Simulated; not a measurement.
### Question
Na (bcc (W type), Im-3m) is relaxed with PBEsol (plane waves, PAW). What lattice parameters of the conventional cell result?

### Answer
a = 4.171 Å.

Measured, for comparison: a (Å) 4.214 [static lattice; 0 K; as given in Daniel Mejia-Rodriguez, S. B. Trickey, Physical review. B. (2018), arXiv:1807.09216] against 4.171. The calculation is for a static lattice.

Symmetry was held in the PBEsol relaxation.

Potentials: the later of the program's two PAW sets.
